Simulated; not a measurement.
**C2HSi (doublet): correlated methods under varied settings at distance C2–Si3 = 1.694 Å**

Aim: run C2HSi (doublet) at one geometry under a spread of methods and options, and see what each costs and gives.

Computed with an electronic-structure code, Gaussian basis. Level: the settings change from run to run.

21 further runs of the same task are left out: 16 that didn't finish, 5 set aside as unsound or not needed.

## 1. The geometry

The geometry derives from a PBE0/def2-TZVP stationary point (not a proven minimum). One bond is set to the value named and the two fragments are kept rigid.

4 atoms, charge 0, spin multiplicity 2.

Atoms are counted from 1 here; the program's logs count them from 0.

Bond lengths: C1–C2 1.277 Å, C2–Si3 1.694 Å, Si3–H4 1.502 Å. Angles: C1–C2–Si3 166.4°, C2–Si3–H4 118.3°.

## 2. CCSD(T) on ROHF/cc-pVDZ

The input, in.yaml:

```yaml
crystal:
  periodic: [false, false, false]
  atoms:
    - {symbol: C, position_ang: [0.000000, 0.010293, 1.919554]}
    - {symbol: C, position_ang: [0.000000, 0.134643, 0.648509]}
    - {symbol: Si, position_ang: [0.000000, -0.101792, -1.029371]}
    - {symbol: H, position_ang: [0.000000, 1.109295, -1.918604]}
basis:
  gaussian: {orbitals: cc-pVDZ}
magnetization: {spin_polarized: false, initial_magnetization: 1}
correlation: {method: ccsd_t, electrons: outside_noble_gas}
scf: {lower_state_search: off}
```

The run is started by

```bash
$ dft run in.yaml --threads 1 --pin off --events-out ev --progress --plain --max-ram 2393MiB
```

Standard output, cut to the lines that bear on the results:

```text
Functional definition: HF
  name "HF"
  cite "Fock, Z. Phys. 61, 126 (1930) doi:10.1007/BF01340294"
  parent pbe
[...]
495 factors; integrals over basis functions are off by at most 1.3e-3 eV
[...]
mean field -9933.42613330 eV, -365.0466772806 hartree, gradient 1.6e-6 eV, S^2 0.750000; 0 other end points of the search recorded, 0 dependent functions left out
7 core orbitals not correlated: weight in the atoms' cores, before any rotation towards them, 1.000 or more for the frozen orbitals, at most 0.000 for the correlated occupied ones
reference -9933.42613330 eV, -365.0466772806 hartree; 7, 6 occupied and 37, 38 virtual orbitals, 495 factors
second order -8.36081380 eV of doubles, -0.04939327 eV of singles
cycle   1  -8.56440534 eV  change   -1.5e-1 eV  update   1.2e-1
[...]
cycle  17  -9.10417971 eV  change   -2.1e-6 eV  update   6.7e-6
perturbative correction -0.57224221 eV, -0.0210295133 hartree
Total energy: -9943.10255522 eV, -365.4022792273 hartree
Checks for a lower state left out: stability, starts, cluster_reference, orbital_swaps, neighbouring_geometries, increment
```

It took 1.3 s on 1 thread of Arm Neoverse V2, shared host.

From the report: correlation -9.6764 eV; T1 0.039; largest double amplitude 0.08.

## 3. NEVPT2(3,8)/6-31G

Changes to in.yaml since step 2:

```diff
@@ -8,5 +8,4 @@
 basis:
-  gaussian: {orbitals: cc-pVDZ}
+  gaussian: {orbitals: 6-31G}
 magnetization: {spin_polarized: false, initial_magnetization: 1}
-correlation: {method: ccsd_t, electrons: outside_noble_gas}
-scf: {lower_state_search: off}
+correlation: {method: sc_nevpt2, electrons: all, active_space: {window: {electrons: 3, orbitals: 8}}}
```

The command is unchanged.

Standard output, cut to the lines that bear on the results:

```text
Functional definition: HF
  name "HF"
  cite "Fock, Z. Phys. 61, 126 (1930) doi:10.1007/BF01340294"
  parent pbe
[...]
426 factors; integrals over basis functions are off by at most 2.1e-4 eV
[...]
mean field -9931.13174606 eV, -364.9623601048 hartree, gradient 4.3e-6 eV, S^2 0.750000; 9 other end points of the search recorded, 0 dependent functions left out
reference -9931.13174606 eV, -364.9623601048 hartree; 14, 13 occupied and 19, 20 virtual orbitals, 426 factors
state -9931.93433720 eV, -364.9918547852 hartree
state -9931.93433720 eV, -364.9918547852 hartree; corrected -9936.98531196 eV, -365.1774746841 hartree
Total energy: -9936.98531196 eV, -365.1774746841 hartree
```

Wall time 3.4 s (1 thread of Arm Neoverse V2, shared host).

From the report: 112 determinants; active occupations 1.91, 0.99, 0.07, 0.02, 0.01, 0.00, 0.00, 0.00.

## 4. BCCD on UHF/STO-3G

The input, in.yaml:

```yaml
crystal:
  periodic: [false, false, false]
  atoms:
    - {symbol: C, position_ang: [0.000000, 0.010293, 1.919554]}
    - {symbol: C, position_ang: [0.000000, 0.134643, 0.648509]}
    - {symbol: Si, position_ang: [0.000000, -0.101792, -1.029371]}
    - {symbol: H, position_ang: [0.000000, 1.109295, -1.918604]}
basis:
  gaussian: {orbitals: STO-3G}
magnetization: {spin_polarized: true, initial_magnetization: 1}
correlation: {method: bccd, electrons: outside_noble_gas, diis_vectors: 2}
```

Launched as before.

Standard output, cut to the lines that bear on the results:

```text
Functional definition: HF
  name "HF"
  cite "Fock, Z. Phys. 61, 126 (1930) doi:10.1007/BF01340294"
  parent pbe
[...]
240 factors; integrals over basis functions are off by at most 4.6e-5 eV
[...]
mean field -9816.16520183 eV, -360.7374175314 hartree, gradient 6.6e-6 eV, S^2 1.931481; 37 other end points of the search recorded, 0 dependent functions left out
determinant -9816.16520183 eV, -360.7374175314 hartree, with singles and doubles -9820.66611724 eV, -360.9028231219 hartree
determinant -9815.83139322 eV, -360.7251502913 hartree, with singles and doubles -9820.77338587 eV, -360.9067651713 hartree
determinant -9815.82959507 eV, -360.7250842105 hartree, with singles and doubles -9820.78963773 eV, -360.9073624164 hartree
determinant -9815.71124156 eV, -360.7207347994 hartree, with singles and doubles -9820.75905418 eV, -360.9062384915 hartree
[...]
determinant -9815.53608383 eV, -360.7142978715 hartree, with singles and doubles -9820.83323852 eV, -360.9089647158 hartree
determinant -9815.37671298 eV, -360.7084411009 hartree, with singles and doubles -9820.86162668 eV, -360.9100079614 hartree
determinant -9815.18146240 eV, -360.7012657742 hartree, with singles and doubles -9820.40978438 eV, -360.8934030633 hartree
7 core orbitals not correlated: weight in the atoms' cores, before any rotation towards them, 1.000 or more for the frozen orbitals, at most 0.000 for the correlated occupied ones
reference -9815.83139322 eV, -360.7251502913 hartree; 7, 6 occupied and 6, 7 virtual orbitals, 240 factors
second order -3.42677874 eV of doubles, -0.00000000 eV of singles
cycle   1  -4.92888502 eV  change    8.2e-2 eV  update   1.1e-1
[...]
cycle  50  -4.90772964 eV  change   -7.6e-7 eV  update   1.0e-5
WARN: the results are in doubt because among natural orbitals full CI differs from the method by -0.399 eV
Total energy: -9820.73912286 eV, -360.9055060290 hartree
In doubt: among natural orbitals full CI differs from the method by -0.399 eV
```

It took 4.9 s on 1 thread of Arm Neoverse V2, shared host.

From the report: ⟨S²⟩ of the determinant 1.408 (pure doublet: 0.75); correlation -4.9077 eV; largest double amplitude 0.15. The determinant is far from a pure spin state, so its energy mixes those of several spin states (harmless only where they are near-degenerate, as at dissociation). Mind the lines of doubt at the end of the log.

## 5. BCCD/6-31G

Changes to in.yaml since step 4:

```diff
@@ -8,4 +8,6 @@
 basis:
-  gaussian: {orbitals: STO-3G}
+  gaussian: {orbitals: 6-31G}
 magnetization: {spin_polarized: true, initial_magnetization: 1}
-correlation: {method: bccd, electrons: outside_noble_gas, diis_vectors: 2}
+hamiltonian: {xc: {name: r2SCAN}}
+correlation: {method: bccd, electrons: all}
+output: {forces: true}
```

Launched as before.

Standard output, cut to the lines that bear on the results:

```text
Functional definition: r2SCAN
  name "r2SCAN"
  cite "Furness, Kaplan, Ning, Perdew & Sun, J. Phys. Chem. Lett. 11, 8208 (2020) doi:10.1021/acs.jpclett.0c02405"
  cite "Furness, Kaplan, Ning, Perdew & Sun, J. Phys. Chem. Lett. 11, 9248 (2020) doi:10.1021/acs.jpclett.0c03077"
  parent r2scan
[...]
426 factors; integrals over basis functions are off by at most 2.1e-4 eV
[...]
mean field -9957.91215229 eV, -365.9465218812 hartree, gradient 7.5e-6 eV, S^2 0.761596; 8 other end points of the search recorded, 0 dependent functions left out
reference -9930.65781102 eV, -364.9449433133 hartree; 14, 13 occupied and 19, 20 virtual orbitals, 426 factors
second order -6.44966885 eV of doubles, -0.42527062 eV of singles
cycle   1  -6.31711089 eV  change    5.5e-1 eV  update   1.2e-1
[...]
cycle  24  -6.77906989 eV  change   -5.3e-8 eV  update   2.6e-7
[...]
Total energy: -9937.43688091 eV, -365.1940695366 hartree
Atom 0 at     0.000000     0.010293     1.919554 Å, force     0.000000    -0.194276     2.223771 eV/Å
Atom 1 at     0.000000     0.134643     0.648509 Å, force    -0.000000     0.252173    -0.785058 eV/Å
Atom 2 at     0.000000    -0.101792    -1.029371 Å, force    -0.000000    -0.340087    -1.055287 eV/Å
Atom 3 at     0.000000     1.109295    -1.918604 Å, force     0.000000     0.282190    -0.383426 eV/Å
Dipole moment:    -0.000000    -0.062292    -1.001107 e Å
```

It took 17 s on 1 thread of Arm Neoverse V2, shared host.

From the report: ⟨S²⟩ of the determinant 0.762 (pure doublet: 0.75); correlation -6.7791 eV; largest double amplitude 0.09.

## 6. CCSD(T) on UHF/cc-pVDZ

Changes to in.yaml since step 5:

```diff
@@ -8,6 +8,4 @@
 basis:
-  gaussian: {orbitals: 6-31G}
+  gaussian: {orbitals: cc-pVDZ, point_charges: [{charge: -1.00, position_ang: [3.427, 0.568, -0.098]}]}
 magnetization: {spin_polarized: true, initial_magnetization: 1}
-hamiltonian: {xc: {name: r2SCAN}}
-correlation: {method: bccd, electrons: all}
-output: {forces: true}
+correlation: {method: ccsd_t, electrons: outside_noble_gas}
```

Launched as before.

Standard output, cut to the lines that bear on the results:

```text
Functional definition: HF
  name "HF"
  cite "Fock, Z. Phys. 61, 126 (1930) doi:10.1007/BF01340294"
  parent pbe
[...]
495 factors; integrals over basis functions are off by at most 1.3e-3 eV
[...]
mean field -9933.94128929 eV, -365.0656089141 hartree, gradient 7.9e-6 eV, S^2 0.850142; 19 other end points of the search recorded, 0 dependent functions left out
determinant -9933.94128929 eV, -365.0656089141 hartree, with singles and doubles -9942.91061909 eV, -365.3952257046 hartree
determinant -9933.37545453 eV, -365.0448148702 hartree, with singles and doubles -9941.79403761 eV, -365.3541920922 hartree
determinant -9933.27640471 eV, -365.0411748566 hartree, with singles and doubles -9941.88367932 eV, -365.3574863641 hartree
determinant -9932.99788507 eV, -365.0309394486 hartree, with singles and doubles -9942.26429561 eV, -365.3714737550 hartree
[...]
determinant -9931.94086430 eV, -364.9920946519 hartree, with singles and doubles -9940.13537703 eV, -365.2932374400 hartree
determinant -9931.92959244 eV, -364.9916804183 hartree, with singles and doubles -9940.22732890 eV, -365.2966166090 hartree
determinant -9931.81896313 eV, -364.9876148662 hartree, with singles and doubles -9940.41610453 eV, -365.3035539853 hartree
7 core orbitals not correlated: weight in the atoms' cores, before any rotation towards them, 1.000 or more for the frozen orbitals, at most 0.000 for the correlated occupied ones
reference -9933.94128929 eV, -365.0656089141 hartree; 7, 6 occupied and 37, 38 virtual orbitals, 495 factors
second order -8.14456320 eV of doubles, -0.00000000 eV of singles
cycle   1  -8.96934249 eV  change   -1.3e-5 eV  update   3.6e-3
[...]
cycle  13  -8.97321226 eV  change    6.6e-7 eV  update   6.6e-6
perturbative correction -0.54375237 eV, -0.0199825311 hartree
Total energy: -9943.45825392 eV, -365.4153509135 hartree
```

Run time: 11 s. Hardware: 1 thread of Arm Neoverse V2, shared host.

From the report: ⟨S²⟩ of the determinant 0.850 (pure doublet: 0.75); correlation -9.5170 eV; T1 0.036; largest double amplitude 0.07.

## 7. All runs side by side

 † marks a result that the program doubts.

| level | correlated | functions | energy (eV) | time |
| --- | --- | --- | --- | --- |
| CCSD(T) on ROHF/cc-pVDZ | outside noble gas | 51 | -9943.1026 | 1.3 s |
| NEVPT2(3,8)/6-31G | all | 33 | -9936.9853 | 3.4 s |
| BCCD on UHF/STO-3G † | outside noble gas | 20 | -9820.7391 | 4.9 s |
| BCCD/6-31G (on r2SCAN orbitals) | all | 33 | -9937.4369 | 17 s |
| CCSD(T) on UHF/cc-pVDZ (beside a point charge) | outside noble gas | 51 | -9943.4583 | 11 s |

## 8. Summary of results

| quantity | value |
| --- | --- |
| runs | 5 |
| quickest | CCSD(T) on ROHF/cc-pVDZ, 1.3 s |
| slowest | BCCD/6-31G (on r2SCAN orbitals), 17 s |

Total energies in different bases, with other cores or another treatment of relativity can't be set against each other. BCCD/6-31G (on r2SCAN orbitals) took 13 times as long as CCSD(T) on ROHF/cc-pVDZ; the jobs differ in more than the method.
